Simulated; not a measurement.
# SiPH (singlet): trial inputs and their diagnosis at distance Si1–H3 = 2.322 Å

2 inputs are run for SiPH (singlet) as typed; the log has to tell whether the result can be used and what must change.

The runs use an electronic-structure code, Gaussian basis; the settings change from run to run.

9 further runs of the same task are left out: 7 that didn't finish, 2 set aside as unsound or not needed.

## 1. The system

The geometry derives from a PBE0/def2-TZVP stationary point (not a proven minimum). One bond is set to the value named and the two fragments are kept rigid.

3 atoms, charge 0, spin multiplicity 1.

Atoms are counted from 1 here; the program's logs count them from 0.

Bond lengths: Si1–P2 1.944 Å.

## 2. Input 1

in.yaml

```yaml
crystal:
  periodic: [false, false, false]
  atoms:
    - {symbol: Si, position_ang: [0.000000, 0.000000, -0.125867]}
    - {symbol: P, position_ang: [0.000000, 0.000000, -2.070267]}
    - {symbol: H, position_ang: [0.000000, 0.000000, 2.196133]}
basis:
  gaussian: {orbitals: 6-31G}
magnetization: {spin_polarized: false}
correlation: {method: mp2, frozen_orbitals: {Si: 0}}
accuracy: high
output: {forces: true}
```

The run is started by

```bash
$ dft run in.yaml --threads 1 --pin off --events-out ev --progress --plain --max-ram 2393MiB
```

What it wrote:

```text
Functional definition: HF
  name "HF"
  cite "Fock, Z. Phys. 61, 126 (1930) doi:10.1007/BF01340294"
  parent pbe
  exchange = exact_x
  correlation = 0
Error: "frozen_orbitals" has no count for P
```

Run time: 0.16 s. Hardware: 1 thread of Intel Xeon at 2.50GHz, shared host.

**Diagnosis.** The run was refused. The frozen-orbital counts are incomplete or too large. To mend it, leave frozen_orbitals out, or give each element a count that its core has.

## 3. Input 2

in.yaml

```yaml
crystal:
  periodic: [false, false, false]
  atoms:
    - {symbol: Si, position_ang: [0.000000, 0.000000, -0.125867]}
    - {symbol: P, position_ang: [0.000000, 0.000000, -2.070267]}
    - {symbol: H, position_ang: [0.000000, 0.000000, 2.196133]}
basis:
  gaussian: {orbitals: "6-31++G**"}
magnetization: {spin_polarized: false}
correlation: {method: ccsd_t, frozen_orbitals: {Si: 0}}
output: {forces: true}
```

Same command.

What it wrote:

```text
Functional definition: HF
  name "HF"
  cite "Fock, Z. Phys. 61, 126 (1930) doi:10.1007/BF01340294"
  parent pbe
  exchange = exact_x
  correlation = 0
Error: "frozen_orbitals" has no count for P
```

Run time: 0.16 s. Hardware: 1 thread of Intel Xeon at 2.50GHz, shared host.

**Diagnosis.** The run was refused. The frozen-orbital counts are incomplete or too large. Fix: leave frozen_orbitals out, or give each element a count that its core has.

## 4. Summary

```
input                     level    ended                                                  cause    time
    1          MP2 on RHF/6-31G  refused  the frozen-orbital counts are incomplete or too large  0.16 s
    2  CCSD(T) on RHF/6-31++G**  refused  the frozen-orbital counts are incomplete or too large  0.16 s
```

2 refused.
